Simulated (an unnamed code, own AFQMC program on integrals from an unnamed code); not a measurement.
# MgSi (singlet): AFQMC on the coupled-cluster ladder at distance Si1–Mg2 = 2.794 Å, cc-pVDZ

How near does AFQMC come to the top of the ladder for MgSi (singlet)?

Program: unnamed code, Gaussian basis, and an in-house AFQMC program on its integrals; all values are calculated. Level of theory: cc-pVDZ, frozen cores. These are calculated values, not measurements.

To be run: Full CI; PBE (unrestricted); r2SCAN (unrestricted); CCSD(T) on RHF; PBE0 (unrestricted); B3LYP (unrestricted); wB97M-V (unrestricted); B2PLYP (unrestricted); Full CI; CCSDT(Q) on RHF; CCSDTQ on RHF; Phaseless AFQMC, CISD trial on RHF; Phaseless AFQMC, single-determinant trial on RHF; Phaseless AFQMC, CISD trial on RHF; UHF; CCSD(T) on UHF; CCSDT(Q) on UHF; CCSDTQ on UHF; Phaseless AFQMC, CISD trial on UHF; Phaseless AFQMC, single-determinant trial on UHF; Free-projection AFQMC, CISD trial on UHF; Phaseless AFQMC, CISD trial on UHF.

9 further runs of the same task are left out: 9 that didn't finish.

**1. What is computed**

The geometry derives from a PBE0/def2-TZVP stationary point (not a proven minimum). One bond is set to the value named and the two fragments are kept rigid.

2 atoms, charge 0, spin multiplicity 1.

Atoms are counted from 1 here; the program's logs count them from 0.

Bond lengths: Si1–Mg2 2.794 Å.

**2. Full CI**

in.yaml

```yaml
crystal:
  periodic: [false, false, false]
  atoms:
    - {symbol: Si, position_ang: [0.000000, 0.000000, 0.000000]}
    - {symbol: Mg, position_ang: [0.000000, 0.000000, 2.794000]}
basis:
  gaussian: {orbitals: cc-pVDZ}
correlation: {method: fci, electrons: outside_noble_gas}
```

Launch:

```
> dft run in.yaml --threads 1 --pin off --events-out ev --progress --plain --max-ram 16896MiB --backend cuda --devices 0, --max-vram 18GiB
```

Output, cut to the lines that bear on the results:

```text
Functional definition: HF
  name "HF"
  cite "Fock, Z. Phys. 61, 126 (1930) doi:10.1007/BF01340294"
  parent pbe
[...]
651 factors; integrals over basis functions are off by at most 1.9e-7 eV
[...]
mean field -13290.29859269 eV, -488.4094647934 hartree, gradient 2.2e-6 eV, S^2 0.000000; 7 other end points of the search recorded, 0 dependent functions left out; unrestricted orbitals would lower it
determinant -13290.29859269 eV, -488.4094647934 hartree, with singles and doubles -13293.77557621 eV, -488.5372415811 hartree
determinant -13289.22165624 eV, -488.3698881088 hartree, with singles and doubles -13292.54864799 eV, -488.4921528007 hartree
unrestricted determinant -13291.74068832 eV, -488.4624608303 hartree, S^2 1.6190
10 core orbitals not correlated: weight in the atoms' cores, before any rotation towards them, 1.000 or more for the frozen orbitals, at most 0.000 for the correlated occupied ones
reference -13290.29859269 eV, -488.4094647934 hartree; 3, 3 occupied and 23, 23 virtual orbitals, 651 factors
state -13294.18529234 eV, -488.5522983709 hartree
Total energy: -13294.18529234 eV, -488.5522983709 hartree
```

Run time: 46 s. Hardware: 1 × NVIDIA H100 80GB HBM3 with 1 thread of AMD EPYC 7R13 (Zen 3), shared host; peak host memory 1.5 GiB.

From the report: 1,690,944 determinants, symmetry A1.

**3. PBE (unrestricted)**

in.yaml: that of step 2 with these lines changed.

```diff
@@ -7,2 +7,4 @@
   gaussian: {orbitals: cc-pVDZ}
-correlation: {method: fci, electrons: outside_noble_gas}
+magnetization: {spin_polarized: true, initial_magnetization: 0}
+hamiltonian: {xc: {name: PBE}}
+output: {orbitals: {seedname: orbitals}}
```

Launch:

```
> dft run in.yaml --threads 1 --pin off --events-out ev --progress --plain --max-ram 5632MiB --backend cpu
```

Output, cut to the lines that bear on the results:

```text
Functional definition: PBE
  name "PBE"
  cite "Perdew, Burke & Ernzerhof, Phys. Rev. Lett. 77, 3865 (1996) doi:10.1103/PhysRevLett.77.3865"
  parent pbe
[...]
349 factors; integrals over basis functions are off by at most 1.1e-3 eV
[...]
mean field -13311.63159198 eV, -489.1934380574 hartree, gradient 1.5e-5 eV, S^2 1.007907; 12 other end points of the search recorded, 0 dependent functions left out
reference -13311.63162204 eV, -489.1934391621 hartree; 13, 13 occupied and 23, 23 virtual orbitals, 349 factors
Total energy: -13311.63162204 eV, -489.1934391621 hartree
```

Wall time 4.5 s (1 thread of AMD EPYC 7R13 (Zen 3), shared host); peak memory 1.5 GiB.

From the report: ⟨S²⟩ of the determinant 1.008 (pure singlet: 0.00). The determinant is far from a pure spin state, so its energy mixes those of several spin states (harmless only where they are near-degenerate, as at dissociation).

**4. r2SCAN (unrestricted)**

in.yaml: that of step 3 with these lines changed.

```diff
@@ -8,3 +8,2 @@
 magnetization: {spin_polarized: true, initial_magnetization: 0}
-hamiltonian: {xc: {name: PBE}}
-output: {orbitals: {seedname: orbitals}}
+hamiltonian: {xc: {name: r2SCAN}}
```

The command is unchanged.

Output, cut to the lines that bear on the results:

```text
Functional definition: r2SCAN
  name "r2SCAN"
  cite "Furness, Kaplan, Ning, Perdew & Sun, J. Phys. Chem. Lett. 11, 8208 (2020) doi:10.1021/acs.jpclett.0c02405"
  cite "Furness, Kaplan, Ning, Perdew & Sun, J. Phys. Chem. Lett. 11, 9248 (2020) doi:10.1021/acs.jpclett.0c03077"
  parent r2scan
[...]
349 factors; integrals over basis functions are off by at most 1.1e-3 eV
[...]
mean field -13317.38867116 eV, -489.4050068147 hartree, gradient 3.8e-6 eV, S^2 1.015347; 13 other end points of the search recorded, 0 dependent functions left out
reference -13317.38868770 eV, -489.4050074229 hartree; 13, 13 occupied and 23, 23 virtual orbitals, 349 factors
Total energy: -13317.38868770 eV, -489.4050074229 hartree
```

It took 16 s on 1 thread of AMD EPYC 7R13 (Zen 3), shared host; peak memory 1.5 GiB.

From the report: ⟨S²⟩ of the determinant 1.015 (pure singlet: 0.00). The determinant is far from a pure spin state, so its energy mixes those of several spin states (harmless only where they are near-degenerate, as at dissociation).

**5. CCSD(T) on RHF**

in.yaml: that of step 4 with these lines changed.

```diff
@@ -7,3 +7,3 @@
   gaussian: {orbitals: cc-pVDZ}
-magnetization: {spin_polarized: true, initial_magnetization: 0}
-hamiltonian: {xc: {name: r2SCAN}}
+magnetization: {spin_polarized: false}
+correlation: {method: ccsd_t, electrons: outside_noble_gas, hamiltonian_folder: ham}
```

Launch:

```
> dft run in.yaml --threads 1 --pin off --events-out ev --progress --plain --max-ram 16896MiB --backend cuda --devices 0, --max-vram 18GiB
```

Output, cut to the lines that bear on the results:

```text
Functional definition: HF
  name "HF"
  cite "Fock, Z. Phys. 61, 126 (1930) doi:10.1007/BF01340294"
  parent pbe
[...]
349 factors; integrals over basis functions are off by at most 1.1e-3 eV
[...]
mean field -13290.29858626 eV, -488.4094645569 hartree, gradient 1.9e-6 eV, S^2 0.000000; 7 other end points of the search recorded, 0 dependent functions left out; unrestricted orbitals would lower it
[...]
reference -13290.29858626 eV, -488.4094645569 hartree; 3, 3 occupied and 23, 23 virtual orbitals, 349 factors
second order -2.59086433 eV of doubles, -0.00000000 eV of singles
cycle   1  -3.47830917 eV  change   -1.3e-3 eV  update   6.4e-3
[...]
cycle  11  -3.48875334 eV  change   -9.5e-7 eV  update   4.9e-6
perturbative correction -0.19412564 eV, -0.0071339855 hartree
Total energy: -13293.98146523 eV, -488.5448078628 hartree
```

Run time: 25 s. Hardware: 1 × NVIDIA H100 80GB HBM3 with 1 thread of AMD EPYC 7R13 (Zen 3), shared host; peak host memory 1.5 GiB.

From the report: correlation -3.6829 eV; T1 0.045; largest double amplitude 0.20.

This run also writes the integrals to the folder ham.

**6. PBE0 (unrestricted)**

in.yaml

```yaml
crystal:
  periodic: [false, false, false]
  atoms:
    - {symbol: Si, position_ang: [0.000000, 0.000000, 0.000000]}
    - {symbol: Mg, position_ang: [0.000000, 0.000000, 2.794000]}
basis:
  gaussian: {orbitals: cc-pVDZ}
magnetization: {spin_polarized: true, initial_magnetization: 0}
hamiltonian: {xc: {name: PBE0}}
output: {orbitals: {seedname: orbitals}}
```

Launch:

```
> dft run in.yaml --threads 1 --pin off --events-out ev --progress --plain --max-ram 5632MiB --backend cpu
```

Output, cut to the lines that bear on the results:

```text
Functional definition: PBE0
  name "PBE0"
  cite "Adamo & Barone, J. Chem. Phys. 110, 6158 (1999) doi:10.1063/1.478522"
  cite "Perdew, Burke & Ernzerhof, Phys. Rev. Lett. 77, 3865 (1996) doi:10.1103/PhysRevLett.77.3865"
  parent pbe
[...]
349 factors; integrals over basis functions are off by at most 1.1e-3 eV
[...]
mean field -13312.75486499 eV, -489.2347175792 hartree, gradient 4.2e-6 eV, S^2 1.010401; 9 other end points of the search recorded, 0 dependent functions left out
reference -13312.75488739 eV, -489.2347184021 hartree; 13, 13 occupied and 23, 23 virtual orbitals, 349 factors
Total energy: -13312.75488739 eV, -489.2347184021 hartree
```

Run time: 4.9 s. Hardware: 1 thread of AMD EPYC 7R13 (Zen 3), shared host; peak memory 1.5 GiB.

From the report: ⟨S²⟩ of the determinant 1.010 (pure singlet: 0.00). The determinant is far from a pure spin state, so its energy mixes those of several spin states (harmless only where they are near-degenerate, as at dissociation).

**7. B3LYP (unrestricted)**

in.yaml: that of step 6 with these lines changed.

```diff
@@ -8,3 +8,2 @@
 magnetization: {spin_polarized: true, initial_magnetization: 0}
-hamiltonian: {xc: {name: PBE0}}
-output: {orbitals: {seedname: orbitals}}
+hamiltonian: {xc: {name: B3LYP}}
```

Launched as before.

Output, cut to the lines that bear on the results:

```text
Functional definition: B3LYP
  name "B3LYP"
  cite "Stephens, Devlin, Chabalowski & Frisch, J. Phys. Chem. 98, 11623 (1994) doi:10.1021/j100096a001"
  cite "Becke, Phys. Rev. A 38, 3098 (1988) doi:10.1103/PhysRevA.38.3098"
  cite "Lee, Yang & Parr, Phys. Rev. B 37, 785 (1988) doi:10.1103/PhysRevB.37.785"
  cite "Vosko, Wilk & Nusair, Can. J. Phys. 58, 1200 (1980) doi:10.1139/p80-159"
[...]
349 factors; integrals over basis functions are off by at most 1.1e-3 eV
[...]
mean field -13320.02149646 eV, -489.5017613599 hartree, gradient 9.5e-6 eV, S^2 1.007488; 10 other end points of the search recorded, 0 dependent functions left out
reference -13320.02167558 eV, -489.5017679425 hartree; 13, 13 occupied and 23, 23 virtual orbitals, 349 factors
Total energy: -13320.02167558 eV, -489.5017679425 hartree
```

It took 5.5 s on 1 thread of AMD EPYC 7R13 (Zen 3), shared host; peak memory 1.5 GiB.

From the report: ⟨S²⟩ of the determinant 1.007 (pure singlet: 0.00). The determinant is far from a pure spin state, so its energy mixes those of several spin states (harmless only where they are near-degenerate, as at dissociation).

**8. wB97M-V (unrestricted)**

in.yaml: that of step 7 with these lines changed.

```diff
@@ -8,2 +8,3 @@
 magnetization: {spin_polarized: true, initial_magnetization: 0}
-hamiltonian: {xc: {name: B3LYP}}
+hamiltonian: {xc: {name: wB97M-V}}
+output: {orbitals: {seedname: orbitals}}
```

Launched as before.

Output, cut to the lines that bear on the results:

```text
Functional definition: wB97M-V
  name "wB97M-V"
  cite "Mardirossian & Head-Gordon, J. Chem. Phys. 144, 214110 (2016) doi:10.1063/1.4952647"
  cite "Becke, J. Chem. Phys. 107, 8554 (1997) doi:10.1063/1.475007"
  cite "Vydrov & Van Voorhis, J. Chem. Phys. 133, 244103 (2010) doi:10.1063/1.3521275"
  # Of w^i u^j: cxij and so on, Table III.
[...]
  gx(w, u) = 1 - cx + cx01*u + cx10*w
[...]
349 factors; integrals over basis functions are off by at most 1.1e-3 eV
128 factors; integrals over basis functions are off by at most 6.9e-5 eV
[...]
mean field -13317.90910641 eV, -489.4241324574 hartree, gradient 2.2e-5 eV, S^2 1.002014; 6 other end points of the search recorded, 0 dependent functions left out
reference -13317.90914007 eV, -489.4241336945 hartree; 13, 13 occupied and 23, 23 virtual orbitals, 349 factors
Total energy: -13317.90914007 eV, -489.4241336945 hartree
```

Wall time 12 s (1 thread of AMD EPYC 7R13 (Zen 3), shared host); peak memory 1.5 GiB.

From the report: ⟨S²⟩ of the determinant 1.002 (pure singlet: 0.00). The determinant is far from a pure spin state, so its energy mixes those of several spin states (harmless only where they are near-degenerate, as at dissociation).

**9. B2PLYP (unrestricted)**

in.yaml: that of step 8 with these lines changed.

```diff
@@ -8,3 +8,3 @@
 magnetization: {spin_polarized: true, initial_magnetization: 0}
-hamiltonian: {xc: {name: wB97M-V}}
-output: {orbitals: {seedname: orbitals}}
+hamiltonian: {xc: {name: B2PLYP}}
+correlation: {electrons: outside_noble_gas}
```

Same command.

Output, cut to the lines that bear on the results:

```text
Functional definition: B2PLYP
  name "B2PLYP"
  cite "Grimme, J. Chem. Phys. 124, 034108 (2006) doi:10.1063/1.2148954"
  cite "Becke, Phys. Rev. A 38, 3098 (1988) doi:10.1103/PhysRevA.38.3098"
  cite "Lee, Yang & Parr, Phys. Rev. B 37, 785 (1988) doi:10.1103/PhysRevB.37.785"
[...]
349 factors; integrals over basis functions are off by at most 1.1e-3 eV
[...]
mean field -13311.56405654 eV, -489.1909561755 hartree, gradient 1.9e-6 eV, S^2 1.054805; 11 other end points of the search recorded, 0 dependent functions left out
10 core orbitals not correlated: weight in the atoms' cores, before any rotation towards them, 1.000 or more for the frozen orbitals, at most 0.000 for the correlated occupied ones
reference -13311.56416899 eV, -489.1909603081 hartree; 3, 3 occupied and 23, 23 virtual orbitals, 349 factors
second order -2.92158495 eV of doubles, -0.00000000 eV of singles
Total energy: -13312.35299692 eV, -489.2199492000 hartree
```

Run time: 8.5 s. Hardware: 1 thread of AMD EPYC 7R13 (Zen 3), shared host; peak memory 1.5 GiB.

From the report: ⟨S²⟩ of the determinant 1.055 (pure singlet: 0.00). The determinant is far from a pure spin state, so its energy mixes those of several spin states (harmless only where they are near-degenerate, as at dissociation).

**10. Full CI**

in.yaml

```yaml
hamiltonian:
  integrals:
    folder: ../ham
correlation: {method: fci}
```

Launch:

```
> dft run in.yaml --threads 1 --pin off --events-out ev --progress --plain --max-ram 16896MiB --backend cuda --devices 0, --max-vram 18GiB
```

Output:

```text
Functional definition: HF
  name "HF"
  cite "Fock, Z. Phys. 61, 126 (1930) doi:10.1007/BF01340294"
  parent pbe
  exchange = exact_x
  correlation = 0
reference -13290.29858626 eV, -488.4094645569 hartree; 3, 3 occupied and 23, 23 virtual orbitals, 349 factors
state -13294.18527103 eV, -488.5522975880 hartree
Total energy: -13294.18527103 eV, -488.5522975880 hartree
```

It took 46 s on 1 × NVIDIA H100 80GB HBM3 with 1 thread of AMD EPYC 7R13 (Zen 3), shared host; peak host memory 1.5 GiB.

From the report: 1,690,944 determinants.

**11. CCSDT(Q) on RHF**

in.yaml

```yaml
crystal:
  periodic: [false, false, false]
  atoms:
    - {symbol: Si, position_ang: [0.000000, 0.000000, 0.000000]}
    - {symbol: Mg, position_ang: [0.000000, 0.000000, 2.794000]}
basis:
  gaussian: {orbitals: cc-pVDZ}
magnetization: {spin_polarized: false}
correlation: {method: ccsdt_q, electrons: outside_noble_gas}
```

Launched as before.

Output, cut to the lines that bear on the results:

```text
Functional definition: HF
  name "HF"
  cite "Fock, Z. Phys. 61, 126 (1930) doi:10.1007/BF01340294"
  parent pbe
[...]
651 factors; integrals over basis functions are off by at most 1.9e-7 eV
[...]
mean field -13290.29859269 eV, -488.4094647934 hartree, gradient 2.2e-6 eV, S^2 0.000000; 7 other end points of the search recorded, 0 dependent functions left out; unrestricted orbitals would lower it
[...]
reference -13290.29859269 eV, -488.4094647934 hartree; 3, 3 occupied and 23, 23 virtual orbitals, 651 factors
second order -2.59090075 eV of doubles, -0.00000000 eV of singles
cycle   1  -3.09721223 eV  change   -5.1e-1 eV  update   1.1e-1
[...]
cycle  28  -3.81823082 eV  change    4.1e-7 eV  update   4.8e-7
perturbative correction -0.06500407 eV, -0.0023888556 hartree
WARN: these amplitudes may be one of several solutions (largest doubles amplitude 0.66, level shift 0.00 eV)
Total energy: -13294.18182758 eV, -488.5521710435 hartree
```

Run time: 21 s. Hardware: 1 × NVIDIA H100 80GB HBM3 with 1 thread of AMD EPYC 7R13 (Zen 3), shared host; peak host memory 1.5 GiB.

From the report: correlation -3.8832 eV; T1 0.043; largest double amplitude 0.66. The report flags that the cluster equations may have other roots.

(Continued in part 2 of 3.)
